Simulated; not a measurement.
# AlBH₂ (triplet): one geometry, many settings at scale of all distances = 1.517, part 2 of 2

Gaussian basis; the settings change from run to run.

## 7. BCCD(T) on ROHF/def2-SVPD

Input file in.yaml:

```yaml
crystal:
  periodic: [false, false, false]
  atoms:
    - {symbol: B, position_ang: [0.000000, 0.000000, 2.076600]}
    - {symbol: Al, position_ang: [0.000000, 0.000000, -1.045806]}
    - {symbol: H, position_ang: [0.000000, 1.634737, 2.860947]}
    - {symbol: H, position_ang: [0.000000, -1.634737, 2.860947]}
basis:
  gaussian: {orbitals: def2-SVPD}
magnetization: {spin_polarized: false, initial_magnetization: 2}
correlation: {method: bccd_t, electrons: outside_noble_gas}
output: {forces: true}
```

The run is started by

```sh
dft run in.yaml --threads 1 --pin off --events-out ev --progress --plain --max-ram 2393MiB
```

What it wrote:

```text
Functional definition: HF
  name "HF"
  cite "Fock, Z. Phys. 61, 126 (1930) doi:10.1007/BF01340294"
  parent pbe
  exchange = exact_x
  correlation = 0
573 factors; integrals over basis functions are off by at most 8.6e-4 eV
mean field evaluation 1: about -7273.9889 eV, gradient 7.9e0 eV
mean field evaluation 2: about -7273.9931 eV, gradient 7.9e0 eV
mean field evaluation 4: about -7275.1557 eV, gradient 2.4e0 eV
mean field evaluation 8: about -7275.3417 eV, gradient 5.4e-1 eV
mean field evaluation 16: about -7275.4673 eV, gradient 2.3e-1 eV
mean field evaluation 32: about -7275.3636 eV, gradient 6.4e-1 eV
mean field evaluation 64: about -7275.2153 eV, gradient 9.1e-1 eV
mean field evaluation 96: about -7275.4719 eV, gradient 3.1e-4 eV
mean field evaluation 128: about -7275.4421 eV, gradient 6.9e-1 eV
mean field evaluation 160: about -7275.2895 eV, gradient 3.4e-1 eV
mean field evaluation 192: about -7274.9469 eV, gradient 2.7e0 eV
mean field evaluation 224: about -7273.5433 eV, gradient 5.1e-4 eV
mean field evaluation 256: about -7272.1652 eV, gradient 9.9e0 eV
mean field evaluation 288: about -7272.0756 eV, gradient 2.7e-1 eV
mean field evaluation 320: about -7274.5229 eV, gradient 1.4e-1 eV
mean field evaluation 352: about -7273.5433 eV, gradient 1.8e-2 eV
mean field evaluation 384: about -7272.3856 eV, gradient 2.3e-3 eV
mean field evaluation 416: about -7271.9204 eV, gradient 5.2e-2 eV
mean field evaluation 448: about -7271.0853 eV, gradient 8.6e-1 eV
mean field evaluation 480: about -7271.8621 eV, gradient 3.7e-1 eV
mean field evaluation 512: about -7275.2940 eV, gradient 7.1e-2 eV
mean field evaluation 544: about -7274.5239 eV, gradient 4.7e-3 eV
mean field evaluation 576: about -7272.2787 eV, gradient 5.7e0 eV
mean field evaluation 608: about -7271.9917 eV, gradient 1.6e-1 eV
mean field evaluation 640: about -7271.6144 eV, gradient 2.9e0 eV
mean field evaluation 672: about -7271.6836 eV, gradient 4.0e-4 eV
mean field evaluation 704: about -7275.4453 eV, gradient 5.2e-1 eV
mean field evaluation 736: about -7274.5239 eV, gradient 1.7e-2 eV
mean field evaluation 768: about -7271.9594 eV, gradient 1.0e0 eV
mean field evaluation 800: about -7273.5433 eV, gradient 1.8e-3 eV
mean field evaluation 832: about -7272.1911 eV, gradient 6.5e-1 eV
mean field evaluation 864: about -7272.4399 eV, gradient 2.9e-1 eV
mean field evaluation 896: about -7271.2063 eV, gradient 7.1e0 eV
mean field evaluation 928: about -7273.7212 eV, gradient 9.8e0 eV
mean field evaluation 960: about -7275.2877 eV, gradient 3.5e-1 eV
mean field evaluation 992: about -7275.3477 eV, gradient 9.8e-1 eV
mean field evaluation 1024: about -7275.4717 eV, gradient 7.7e-2 eV
mean field evaluation 1056: about -7274.5239 eV, gradient 2.4e-2 eV
mean field evaluation 1088: about -7272.3354 eV, gradient 1.8e0 eV
mean field evaluation 1120: about -7271.9919 eV, gradient 9.0e-4 eV
mean field evaluation 1152: about -7271.9203 eV, gradient 8.0e-3 eV
mean field evaluation 1184: about -7272.0768 eV, gradient 5.8e-1 eV
mean field evaluation 1216: about -7272.2256 eV, gradient 2.4e0 eV
mean field evaluation 1248: about -7272.3395 eV, gradient 4.2e-2 eV
mean field -7275.47191060 eV, -267.3686612226 hartree, gradient 2.7e-6 eV, S^2 2.000000; 24 other end points of the search recorded, 0 dependent functions left out
mean field evaluation 1280: about -7275.7169 eV, gradient 5.1e-2 eV
mean field evaluation 1312: about -7275.5950 eV, gradient 3.8e-1 eV
mean field evaluation 1344: about -7275.3242 eV, gradient 2.7e0 eV
determinant -7275.47191060 eV, -267.3686612226 hartree, with singles and doubles -7280.19001733 eV, -267.5420484467 hartree
determinant -7275.29414375 eV, -267.3621284115 hartree, with singles and doubles -7279.90495775 eV, -267.5315727005 hartree
determinant -7274.52392621 eV, -267.3338234388 hartree, with singles and doubles -7279.19244989 eV, -267.5053885197 hartree
determinant -7273.99264142 eV, -267.3142990830 hartree, with singles and doubles -7279.11759518 eV, -267.5026376597 hartree
determinant -7273.54328327 eV, -267.2977854753 hartree, with singles and doubles -7278.56094964 eV, -267.4821813135 hartree
determinant -7273.44406586 eV, -267.2941393027 hartree, with singles and doubles -7278.44353296 eV, -267.4778663301 hartree
determinant -7272.44419696 eV, -267.2573947987 hartree, with singles and doubles -7277.38502224 eV, -267.4389667786 hartree
determinant -7272.38563371 eV, -267.2552426388 hartree, with singles and doubles -7277.85320002 eV, -267.4561719946 hartree
determinant -7272.34368853 eV, -267.2537011818 hartree, with singles and doubles -7277.14118992 eV, -267.4300061061 hartree
determinant -7272.07566755 eV, -267.2438515927 hartree, with singles and doubles -7277.08498730 eV, -267.4279406978 hartree
determinant -7271.99193512 eV, -267.2407744826 hartree, with singles and doubles -7276.95833339 eV, -267.4232862525 hartree
determinant -7275.47191060 eV, -267.3686612226 hartree, with singles and doubles -7280.15924043 eV, -267.5409174165 hartree
determinant -7275.29414375 eV, -267.3621284115 hartree, with singles and doubles -7279.86304244 eV, -267.5300323414 hartree
6 core orbitals not correlated: weight in the atoms' cores, before any rotation towards them, 1.000 or more for the frozen orbitals, at most 0.000 for the correlated occupied ones
reference -7275.47191060 eV, -267.3686612226 hartree; 5, 3 occupied and 49, 51 virtual orbitals, 573 factors
second order -3.32260953 eV of doubles, -0.07833064 eV of singles
cycle   1  -4.69406660 eV  change   -6.7e-3 eV  update   4.4e-2
cycle   2  -4.67812628 eV  change    1.6e-2 eV  update   1.2e-2
cycle   3  -4.67052996 eV  change    7.6e-3 eV  update   8.2e-3
cycle   4  -4.66818030 eV  change    2.3e-3 eV  update   6.2e-3
cycle   5  -4.66880485 eV  change   -6.2e-4 eV  update   5.1e-3
cycle   6  -4.66952707 eV  change   -7.2e-4 eV  update   3.8e-3
cycle   7  -4.66791926 eV  change    1.6e-3 eV  update   2.1e-3
cycle   8  -4.66643871 eV  change    1.5e-3 eV  update   1.0e-3
cycle   9  -4.66625284 eV  change    1.9e-4 eV  update   5.3e-4
cycle  10  -4.66611638 eV  change    1.4e-4 eV  update   2.6e-4
cycle  11  -4.66606904 eV  change    4.7e-5 eV  update   9.7e-5
cycle  12  -4.66611159 eV  change   -4.3e-5 eV  update   4.2e-5
cycle  13  -4.66613191 eV  change   -2.0e-5 eV  update   2.1e-5
cycle  14  -4.66613624 eV  change   -4.3e-6 eV  update   1.2e-5
cycle  15  -4.66613538 eV  change    8.6e-7 eV  update   5.8e-6
cycle  16  -4.66613476 eV  change    6.1e-7 eV  update   2.5e-6
cycle  17  -4.66613422 eV  change    5.5e-7 eV  update   1.3e-6
cycle  18  -4.66613425 eV  change   -3.4e-8 eV  update   7.3e-7
cycle  19  -4.66613432 eV  change   -6.7e-8 eV  update   4.5e-7
cycle  20  -4.66613432 eV  change    1.2e-9 eV  update   2.6e-7
cycle  21  -4.66613435 eV  change   -3.6e-8 eV  update   1.4e-7
cycle  22  -4.66613443 eV  change   -8.1e-8 eV  update   7.5e-8
perturbative correction -0.26084237 eV, -0.0095857801 hartree
the calculation of the forces begins
Total energy: -7280.39888740 eV, -267.5497242803 hartree
Atom 0 at     0.000000     0.000000     2.076600 Å, force     0.000000    -0.000000     1.613161 eV/Å
Atom 1 at     0.000000     0.000000    -1.045806 Å, force     0.000000    -0.000000     1.286349 eV/Å
Atom 2 at     0.000000     1.634737     2.860947 Å, force    -0.000000    -3.086455    -1.449755 eV/Å
Atom 3 at     0.000000    -1.634737     2.860947 Å, force    -0.000000     3.086455    -1.449755 eV/Å
Dipole moment:    -0.000000    -0.000000    -0.717883 e Å
```

It took 27 s on 1 thread of Arm Neoverse V1, shared host; peak memory 0.34 GiB.

From the report: correlation -4.9270 eV; largest double amplitude 0.10.

## 8. All runs side by side

Where basis and cores are those of an earlier FCI/6-31G run (-7281.1447 eV), and the records show the same count of frozen orbitals and kind of state, the miss against it is given; a blank cell means that this couldn't be shown. † marks a result that the program doubts.

```csv
level,correlated,functions,energy (eV),from FCI (meV),time
HF (ROHF)/6-31G,,26,-7277.4919,3652.8,0.78 s
"NEVPT4(SD)(4,4)/STO-3G",outside noble gas,16,-7188.4464,,1.3 s
MP2 on UHF/def2-mTZVP,valence,47,-7280.9302,,2.6 s
CCSD on UHF/6-31++G** †,outside noble gas,54,-7282.1648,,14 s
CCSDT(Q) on ROHF/6-31G,valence,26,-7281.1399,4.8,16 s
BCCD(T) on ROHF/def2-SVPD,outside noble gas,60,-7280.3989,,27 s
```

## 9. What came out

This closing draws on all 2 parts.

| quantity | value |
| --- | --- |
| runs | 6 |
| quickest | HF (ROHF)/6-31G, 0.78 s |
| slowest | BCCD(T) on ROHF/def2-SVPD, 27 s |

**Reading.** Total energies in different bases, with other cores or another treatment of relativity can't be set against each other. BCCD(T) on ROHF/def2-SVPD took 35 times as long as HF (ROHF)/6-31G; the jobs differ in more than the method. Hartree-Fock, CASSCF and CASCI lack dynamic correlation by design.
